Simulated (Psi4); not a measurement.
# PBE/cc-pVTZ run of CS (carbon monosulfide)

What is the vertical ionisation energy of CS (carbon monosulfide) at PBE/cc-pVTZ? 

The results are computed with Psi4 1.11.

7 further runs of the same task are left out: 5 that didn't finish, 2 set aside as unsound or not needed.

**What was measured.**

NIST CCCBDB quotes, for the gas: dipole moment 1.98 D.

The runs below are set against these values where they give the same quantity.

## 1. The molecule

CS has 2 atoms, charge 0, and is taken as a singlet. As SMILES, `[C-]#[S+]`. Geometry: the measured bond length.

Bond lengths: C1–S2 1.535 Å.

## 2. Energy and forces at PBE/cc-pVTZ

cs.inp reads:

```
memory 1.6 GB

molecule system {
  0 1
  C
  S 1 R2

  R2 = 1.534941
  symmetry c1
  no_reorient
  no_com
}

set {
  puream true
  e_convergence 1e-09
  d_convergence 1e-08
  scf_type pk
  dft_radial_points 99
  dft_spherical_points 590
}

E = gradient("pbe/cc-pVTZ")
```

Command:

```bash
psi4 -n 1 cs.inp cs.out
```

cs.out:

```text
[...]
  Running in c1 symmetry.
[...]
  Nuclear repulsion =   33.096394079199136
[...]
  Multiplicity = 1
[...]
  Nalpha       = 11
  Nbeta        = 11
[...]
    Number of basis functions: 64
[...]
   @RKS iter   1:  -435.75401951488800   -1.36590e-02   1.10331e-02 ADIIS/DIIS
[...]
   @RKS iter  10:  -436.02242285051244   -1.88720e-11   5.81214e-09 DIIS
[...]
    Orbital Energies [Eh]
    ---------------------
    Doubly Occupied:
       1A    -88.130417     2A     -9.981413     3A     -7.733200
       4A     -5.752301     5A     -5.752301     6A     -5.750655
       7A     -0.766674     8A     -0.475928     9A     -0.326035
      10A     -0.326035    11A     -0.267832
[...]
  @RKS Final Energy:  -436.02242285051244
   => Energetics <=
    Nuclear Repulsion Energy =             33.0963940791991362
    One-Electron Energy =                -665.9152334410320009
    Two-Electron Energy =                 227.5273934852889681
    DFT Exchange-Correlation Energy =     -30.7309769739685663
    Empirical Dispersion Energy =           0.0000000000000000
    VV10 Nonlocal Energy =                  0.0000000000000000
    Total Energy =                       -436.0224228505124415
[...]
 Multipole Moments:
 ------------------------------------------------------------------------------------
     Multipole            Electronic (a.u.)      Nuclear  (a.u.)        Total (a.u.)
 ------------------------------------------------------------------------------------
 L = 1.  Multiply by 2.5417464519 to convert [e a0] to [Debye]
 Dipole X            :         -0.0000000            0.0000000           -0.0000000
 Dipole Y            :          0.0000000            0.0000000            0.0000000
 Dipole Z            :          0.7443917            0.0110540            0.7554457
 Magnitude           :                                                    0.7554457
[...]
  -Total Gradient:
     Atom            X                  Y                   Z
    ------   -----------------  -----------------  -----------------
       1       -0.000000000000    -0.000000000000     0.017080706189
       2       -0.000000000000    -0.000000000000    -0.017080892465
[...]
```

Run time: 6.9 s. Hardware: 1 thread of Intel Xeon 6975P-C (Granite Rapids), shared host; peak memory 0.64 GiB.

## 3. The doublet cation at the same level

run.py reads:

```python
import numpy as np
from ase.calculators.psi4 import Psi4
from ase import Atoms

atoms = Atoms(['C', 'S'], positions=[
    [0.000000, 0.000000, 0.000000],
    [0.000000, 0.000000, 1.534941],
])
calc = Psi4(atoms=atoms, method='pbe', basis='cc-pVTZ', memory='1600MB', num_threads=1, charge=1, multiplicity=2, label='calc', reference='uks')
calc.psi4.set_options({'puream': True, 'e_convergence': 1e-09, 'd_convergence': 1e-08, 'scf_type': 'pk', 'dft_radial_points': 99, 'dft_spherical_points': 590, 'maxiter': 200})
atoms.calc = calc

forces = atoms.get_forces()
print(f'energy: {atoms.get_potential_energy():.6f} eV')
print('forces / eV A^-1')
print(np.round(forces, 5))
```

Command:

```bash
python run.py
```

calc.dat:

```text
[...]
  Running in c1 symmetry.
[...]
  Nuclear repulsion =   33.096394079199136
[...]
  Multiplicity = 2
[...]
  Nalpha       = 11
  Nbeta        = 10
[...]
    Number of basis functions: 64
[...]
   @UKS iter   1:  -435.50955247014468    2.30808e-01   6.63188e-03 ADIIS/DIIS
[...]
   @UKS iter  11:  -435.60816851391343   -6.55405e-11   7.24736e-09 DIIS
[...]
   @S^2 Observed:                7.831359686E-01
[...]
    Orbital Energies [Eh]
    ---------------------
    Alpha Occupied:
       1A    -88.485344     2A    -10.373484     3A     -8.078339
       4A     -6.100804     5A     -6.096378     6A     -6.096378
       7A     -1.091981     8A     -0.804118     9A     -0.657086
      10A     -0.634416    11A     -0.634416
    Alpha Virtual:
      12A     -0.443360    13A     -0.443360    14A     -0.221178
      15A     -0.048755    16A     -0.010809    17A     -0.010809
      18A     -0.002203    19A     -0.002203    20A      0.017461
      21A      0.038751    22A      0.059357    23A      0.059357
      24A      0.107313    25A      0.107313    26A      0.326255
[...]
  @UKS Final Energy:  -435.60816851391343
   => Energetics <=
    Nuclear Repulsion Energy =             33.0963940791991362
    One-Electron Energy =                -658.4684584760029793
    Two-Electron Energy =                 220.1761866394660956
    DFT Exchange-Correlation Energy =     -30.4122907565757359
    Empirical Dispersion Energy =           0.0000000000000000
    VV10 Nonlocal Energy =                  0.0000000000000000
    Total Energy =                       -435.6081685139134265
[...]
 Multipole Moments:
 ------------------------------------------------------------------------------------
     Multipole            Electronic (a.u.)      Nuclear  (a.u.)        Total (a.u.)
 ------------------------------------------------------------------------------------
 L = 1.  Multiply by 2.5417464519 to convert [e a0] to [Debye]
 Dipole X            :          0.0000000            0.0000000            0.0000000
 Dipole Y            :          0.0000000            0.0000000            0.0000000
 Dipole Z            :         -0.2386883            0.0110540           -0.2276343
 Magnitude           :                                                    0.2276343
[...]
  -Total Gradient:
     Atom            X                  Y                   Z
    ------   -----------------  -----------------  -----------------
       1       -0.000000000000     0.000000000000    -0.033091681336
       2        0.000000000000     0.000000000000     0.033092200010
[...]
```

The script printed:

```text
energy: -11853.502029 eV
forces / eV A^-1
[[ 0.      -0.       1.70164]
 [-0.      -0.      -1.70167]]
```

It took 8.4 s on 1 thread of Intel Xeon 6975P-C (Granite Rapids), shared host; peak memory 0.67 GiB.

## 4. Summary of results

At PBE/cc-pVTZ:

```
                                          quantity          value
                          singlet CS: total energy  -436.02242 Eh
                         singlet CS: dipole moment         1.92 D
                           singlet CS: HOMO energy       -7.29 eV
                           singlet CS: LUMO energy       -3.28 eV
                         singlet CS: HOMO–LUMO gap        4.01 eV
              singlet CS: largest force on an atom     0.878 eV/Å
                      doublet cation: total energy  -435.60817 Eh
doublet cation: HOMO energy (highest over α and β)      -17.02 eV
 doublet cation: LUMO energy (lowest over α and β)      -14.93 eV
                              doublet cation: ⟨S²⟩          0.783
          doublet cation: largest force on an atom     1.702 eV/Å
vertical ionisation energy (to the doublet cation)      11.272 eV
```

In words: The vertical ionisation energy comes to 11.27 eV (260 kcal/mol). The largest force (singlet CS) is 0.88 eV/Å: the shape isn't a stationary point for this species at this level. The negative HOMO energy of the first species, 7.29 eV, lies 3.98 eV below that difference. At PBE/cc-pVTZ: The measured dipole moment is 1.98 D (NIST CCCBDB); the computed value is 0.06 D (3 %) too low.
